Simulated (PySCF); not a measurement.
Isomerisation enthalpies of C6H12

**Measured values to compare with.**

CRC Handbook of Chemistry and Physics lists, for the gas at 298.15 K: enthalpy of formation of `CC1CCCC1` (methylcyclopentane) -106.2 kJ/mol; enthalpy of formation of `C=CCC(C)C` (4-methyl-1-pentene) -51.3 kJ/mol; enthalpy of formation of `CC/C=C\CC` (cis-3-hexene) -47.6 kJ/mol; enthalpy of formation of `C=CCCCC` (1-hexene) -43.5 kJ/mol.

How close the calculation comes is told at the end.

Differences of these values give the isomerisation enthalpies. Geometries: PBE0-D3(BJ)/def2-TZVP; runs in PySCF, gas phase, with a dispersion term only where the level names one. Total electronic energies (Eh):

| SMILES | PBE0-D3(BJ)/def2-TZVP | PBE0/pcSseg-2 |
| --- | --- | --- |
| CC1CCCC1 | -235.67274 | -235.66287 |
| C=CCC(C)C | -235.64402 | -235.63488 |
| CC/C=C\CC | -235.64466 | -235.63632 |
| C=CCCCC | -235.64222 | -235.63416 |

Zero-point and thermal terms are left out, so the computed numbers are electronic energies.

**Comparison with experiment**

Relative to `CC1CCCC1`, the lowest by measurement, in kJ/mol (measured: enthalpies at 298.15 K; computed: electronic energies):

| SMILES | measured | PBE0-D3(BJ)/def2-TZVP | PBE0/pcSseg-2 |
| --- | --- | --- | --- |
| CC1CCCC1 | 0.0 | 0.0 | 0.0 |
| C=CCC(C)C | 54.9 | 75.4 | 73.5 |
| CC/C=C\CC | 58.6 | 73.7 | 69.7 |
| C=CCCCC | 62.7 | 80.1 | 75.4 |

Measured values: -106.2 kJ/mol (298.15 K; CRC Handbook of Chemistry and Physics) for the first row; the others come from the same table. Mean unsigned miss over the other isomers: PBE0/pcSseg-2 14.1, PBE0-D3(BJ)/def2-TZVP 17.7 kJ/mol. One conformer stands for `CC1CCCC1`, `C=CCC(C)C`, `CC/C=C\CC` and `C=CCCCC`, not necessarily the lowest, while the measurement averages over conformers. Where a level misses, the cause wasn't examined.

Wall time of the runs with 18 atoms in the input: PBE0/pcSseg-2 NMR shielding (4 runs), 28 s to 3.5 min each; PBE0-D3(BJ)/def2-TZVP geometry optimisation (4 runs), 98 s to 8 min each. They ran on 2 threads of various AMD EPYC and Intel Xeon processors. Each time covers all that its run computed. The hosts were shared with other jobs.
